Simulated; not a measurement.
According to plane-wave PAW LDA, ZnTe in the zinc blende structure (F-43m) relaxes to a = 5.995 Å. Zn has 4 nearest neighbours from 2.60 Å (tetrahedral); Te has 4 nearest neighbours from 2.60 Å (tetrahedral). Its formation energy from the elements is -0.39 eV/atom, with no fitted shifts.

It is gapped at this level: 1.27 eV (direct). The valence maximum lies at Γ and the conduction minimum at Γ. The electron mass is 0.083 mₑ (isotropic).

The bulk modulus is 554 kbar. The elastic constants imply a Debye temperature near 233 K. Without the LO–TO term the highest mode at Γ lies at 189 cm^-1.

Measured, for comparison: gap (eV) 2.43 [direct; static lattice; as given in Anna Miglio, Véronique Brousseau-Couture, Emile Godbout et al., npj Computational Materials (2020), arXiv:2011.12765] against 1.27 (no spin–orbit coupling); a (Å) 6.104 [room temperature; as given in Martin Albrecht, Beate Paulus, Hermann Stoll, Physical review. B, Condensed matter (1997), arXiv:cond-mat/9706128] against 5.995; B₀ (GPa) 51.0 [room temperature; as given in Determination of phase transition pressures of ZnTe under quasihydrostatic conditions, doi 10.1007/BF00998350 (1994)] against 55.4. The calculation is for a static lattice.

The LDA relaxation kept the symmetry of its start; of distortions, only those at the zone centre were tested. Point labels and valley counts follow the cell and symmetry of the run, lower than the named group. The references are the lowest solids computed at this level, not always the standard phases. Spin–orbit coupling is left out wherever it is not named.

Potentials: the later of the program's two PAW sets.
